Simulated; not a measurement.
**C3H6O (acetone) at CCSD(T)/cc-pVDZ**

What is the vertical ionisation energy of C3H6O (acetone) at CCSD(T)/cc-pVDZ? 

The results are computed with an electronic-structure code.

**Experimental background.**

The most precise data for acetone, $\mathrm{CH_3C(O)CH_3}$, are its rotational constants. For the ground vibrational state of the main isotopologue, $A = 10165.21778(28)$, $B = 8515.16307(25)$ and $C = 4910.19878(21)$ MHz, quoted from earlier work [2]. For $\mathrm{^{13}CH_3C(O)CH_3}$, millimetre and submillimetre absorption of an enriched gas sample gave $A = 10083.03346(8)$, $B = 8277.506507(96)$ and $C = 4811.468723(58)$ MHz, in a fit reaching 1100 GHz [2]. Both sets come from the ERHAM internal-rotation model in A-reduction, with standard errors in parentheses [2]. The substitution lowers $A$, $B$ and $C$ by 82.2, 237.7 and 98.7 MHz; a calculated geometry should reproduce these differences closely, with no change in its electronic energy surface.

Two torsionally excited states of the main isotopologue were fitted from room-temperature spectra; the constants are effective ones, and the authors advise caution with the excited-state model [1]. For $v_{12}=1$, $A = 10177.0066(33)$, $B = 8502.9735(21)$ and $C = 4910.3451(15)$ MHz [1]. For $v_{17}=1$, $A = 10191.123(98)$ and $B = 8480.859(81)$ MHz [1]. Relative to the ground state, $A$ rises by 11.8 and 25.9 MHz and $B$ falls by 12.2 and 34.3 MHz, so a single torsional quantum moves these constants by far more than the fitting errors.

The dipole moment is $2.93 \pm 0.03$ D along the $b$ inertial axis, an earlier result that two papers quote [1][2]. As this is the only nonzero component [2], it can be compared directly with a calculated total moment. The effective barrier to methyl internal rotation, derived in earlier work for the main isotopologue, is $249.232\ \mathrm{cm^{-1}}$ [2].

The vibrational data are coarser. Acetone vapour in humid air absorbs near 2970, 1735, 1435, 1365, 1217 and $1092\ \mathrm{cm^{-1}}$, an attribution that rests on a database [4]. A peak at $1738\ \mathrm{cm^{-1}}$, which emerged when 2-propanol was heated over alumina, was assigned to the C=O stretch of acetone [5]. It agrees with the 1735 band to $3\ \mathrm{cm^{-1}}$.

Acetone diluted 1:10 in porous $\mathrm{N_2}$ ice at 11 K, measured by FTIR transmission before irradiation, has its C=O stretch at $1710.9\ \mathrm{cm^{-1}}$ [3]. This is 24 to $27\ \mathrm{cm^{-1}}$ below the gas values, probably because of the surroundings, so the gas values are the better reference for a free molecule. Other bands of the ice include the $\mathrm{CC_2}$ symmetric and antisymmetric stretches at 791.8 and $1229.0\ \mathrm{cm^{-1}}$, $\mathrm{CH_3}$ rocking at 871.3, 897.9 and $1096.8\ \mathrm{cm^{-1}}$, and asymmetric $\mathrm{CH_3}$ stretches at 2970.2 and $3006.3\ \mathrm{cm^{-1}}$ [3]. Bands at 1366.2 and $1419.7\ \mathrm{cm^{-1}}$ are both assigned to symmetric $\mathrm{CH_3}$ deformation [3]; for the second this is unusual, since acetone bands above $1400\ \mathrm{cm^{-1}}$ normally belong to asymmetric deformations.

A static calculation yields equilibrium rotational constants, which differ from the ground-state ones by up to about 1 %, and harmonic wavenumbers, which lie above the observed fundamentals by roughly $30\ \mathrm{cm^{-1}}$ for C=O and by some 4 % for the C–H stretches.

Sources

[1] "Laboratory rotational spectroscopy of isotopic acetone, CH$_3^{13}$C(O)CH$_3$ and $^{13}$CH$_3$C(O)CH$_3$, and astronomical search in Sagittarius B2(N2)" (2019, arXiv:1907.08073)
[2] "LLWP -- A new Loomis-Wood Software at the Example of Acetone-13C1" (2022, arXiv:2207.13953)
[3] "Chemical reactions in the nitrogen-acetone ice induced by cosmic ray analogs: relevance for the Solar System" (2017, arXiv:1712.01829)
[4] "In situ IR spectroscopy data and effect of the operational parameters on the photocatalytic activity of N-doped TiO2" (2019, doi:10.1016/j.dib.2019.103917)
[5] "Na-Influenced Bulk and Surface Properties of the So-Called Iota(ι)-Alumina: Spectroscopy and Microscopy Studies" (2021, doi:10.3389/fchem.2021.633877)

This is context; the session makes no direct comparison.

## 1. Starting point

The species is C3H6O (10 atoms), typed as a singlet with charge 0. SMILES: `CC(C)=O`. The coordinates come from a PBE0-D4/def2-TZVP relaxation.

Bond lengths: C1–C2 1.506 Å, C2–C3 1.506 Å, C2–O4 1.206 Å, C1–H5 1.093 Å, C1–H6 1.094 Å, C1–H7 1.088 Å, C3–H8 1.094 Å, C3–H9 1.088 Å, C3–H10 1.093 Å. Some angles: C1–C2–C3 116.4°, C1–C2–O4 121.8°, C3–C2–O4 121.8°, C2–C1–H5 110.6°, C2–C1–H6 109.7°, C2–C1–H7 110.1°, C2–C3–H8 109.7°, C2–C3–H9 110.1°, C2–C3–H10 110.6°, H5–C1–H6 106.8°.

## 2. A single-point energy at CCSD(T)/cc-pVDZ

File molecule.yaml:

```yaml
crystal:
  periodic: [false, false, false]
  atoms:
    - symbol: C
      position_ang: [-0.763500, 0.843700, -0.605500]
    - symbol: C
      position_ang: [0.498000, 0.046700, -0.400600]
    - symbol: C
      position_ang: [0.525100, -0.866200, 0.797100]
    - symbol: O
      position_ang: [1.435000, 0.134800, -1.154100]
    - symbol: H
      position_ang: [-1.637300, 0.186500, -0.611300]
    - symbol: H
      position_ang: [-0.898500, 1.540800, 0.227000]
    - symbol: H
      position_ang: [-0.707800, 1.399400, -1.539600]
    - symbol: H
      position_ang: [-0.233900, -1.646100, 0.683600]
    - symbol: H
      position_ang: [1.506700, -1.325600, 0.895800]
    - symbol: H
      position_ang: [0.276100, -0.314000, 1.707400]
basis:
  gaussian:
    orbitals: cc-pVDZ
correlation:
  method: ccsd_t
  frozen_orbitals: {C: 1, H: 0, O: 1}
accuracy: high
scf:
  omitted_lower_state_checks: [cluster_reference, increment]
```

Command:

```sh
$ dft run molecule.yaml --threads 1 --pin off --max-ram 3480MiB --events-out events.jsonl --progress --plain --runs-dir runs
```

Output, shortened:

```text
Warning: RAYON_NUM_THREADS=1 ignored (pool sized by the plan → 1); use --threads N
Functional definition: HF
  name "HF"
[...]
2093 factors; integrals over basis functions are off by at most 3.5e-9 eV
[...]
mean field -5223.97824780 eV, -191.9776596669 hartree, gradient 2.9e-8 eV, S^2 0.000000; 0 other end points of the search recorded, 0 dependent functions left out
4 core orbitals not correlated: weight in the atoms' cores, before any rotation towards them, 1.000 or more for the frozen orbitals, at most 0.000 for the correlated occupied ones
reference -5223.97824780 eV, -191.9776596669 hartree; 12, 12 occupied and 70, 70 virtual orbitals, 2093 factors
second order -16.28203311 eV of doubles, -0.00000000 eV of singles
cycle   1  -16.81309353 eV  change   -5.3e-1 eV  update   9.9e-2
[...]
cycle  23  -17.39002462 eV  change   -1.0e-9 eV  update   1.3e-9
perturbative correction -0.53348827 eV, -0.0196053324 hartree
Total energy: -5241.90176069 eV, -192.6363366169 hartree
Checks for a lower state left out: cluster_reference, increment
```

It took 22 s on 1 thread of Arm Neoverse V2, shared host; peak memory 0.55 GiB.

## 3. The doublet cation, same level

File molecule.yaml:

```yaml
crystal:
  periodic: [false, false, false]
  atoms:
    - {symbol: C, position_ang: [-0.763500, 0.843700, -0.605500]}
    - {symbol: C, position_ang: [0.498000, 0.046700, -0.400600]}
    - {symbol: C, position_ang: [0.525100, -0.866200, 0.797100]}
    - {symbol: O, position_ang: [1.435000, 0.134800, -1.154100]}
    - {symbol: H, position_ang: [-1.637300, 0.186500, -0.611300]}
    - {symbol: H, position_ang: [-0.898500, 1.540800, 0.227000]}
    - {symbol: H, position_ang: [-0.707800, 1.399400, -1.539600]}
    - {symbol: H, position_ang: [-0.233900, -1.646100, 0.683600]}
    - {symbol: H, position_ang: [1.506700, -1.325600, 0.895800]}
    - {symbol: H, position_ang: [0.276100, -0.314000, 1.707400]}
basis:
  gaussian:
    orbitals: cc-pVDZ
total_charge: 1
magnetization:
  spin_polarized: true
  initial_magnetization: 1
correlation:
  method: ccsd_t
  frozen_orbitals: {C: 1, H: 0, O: 1}
accuracy: high
scf:
  omitted_lower_state_checks: [cluster_reference, increment]
```

Command:

```sh
$ dft run molecule.yaml --threads 1 --pin off --max-ram 3480MiB --events-out events.jsonl --progress --plain --runs-dir runs
```

Output, shortened:

```text
Warning: RAYON_NUM_THREADS=1 ignored (pool sized by the plan → 1); use --threads N
[... 2 set-up lines as earlier in the session ...]
[...]
2093 factors; integrals over basis functions are off by at most 3.5e-9 eV
[...]
mean field -5215.69348834 eV, -191.6732003726 hartree, gradient 3.7e-8 eV, S^2 0.772219; 2 other end points of the search recorded, 0 dependent functions left out
4 core orbitals not correlated: weight in the atoms' cores, before any rotation towards them, 1.000 or more for the frozen orbitals, at most 0.000 for the correlated occupied ones
reference -5215.69348834 eV, -191.6732003726 hartree; 12, 11 occupied and 70, 71 virtual orbitals, 2093 factors
second order -14.77397679 eV of doubles, -0.00000000 eV of singles
cycle   1  -15.62529507 eV  change   -8.5e-1 eV  update   1.1e-1
[...]
cycle  28  -16.32801525 eV  change    1.4e-9 eV  update  4.0e-10
perturbative correction -0.51653265 eV, -0.0189822247 hartree
Total energy: -5232.53803624 eV, -192.2922260900 hartree
Checks for a lower state left out: cluster_reference, increment
```

It took 83 s on 1 thread of Arm Neoverse V2, shared host; peak memory 1.1 GiB.

## 4. Outcome

At CCSD(T)/cc-pVDZ, 4 core orbitals frozen:

```
                                                   quantity          value
                                singlet C3H6O: total energy  -192.63634 Eh
 singlet C3H6O: correlation energy (4 core orbitals frozen)     -658.7 mEh
                              singlet C3H6O: (T) correction     -19.61 mEh
                               singlet C3H6O: T1 diagnostic          0.013
                               doublet cation: total energy  -192.29223 Eh
doublet cation: correlation energy (4 core orbitals frozen)     -619.0 mEh
                             doublet cation: (T) correction     -18.98 mEh
                                       doublet cation: ⟨S²⟩          0.772
                              doublet cation: T1 diagnostic          0.029
         vertical ionisation energy (to the doublet cation)       9.364 eV
```

**Reading.** Removing an electron at fixed nuclei costs 9.36 eV (216 kcal/mol). The triples (singlet C3H6O) make up 3.0 % of the correlation energy. The triples (doublet cation) make up 3.1 % of the correlation energy.
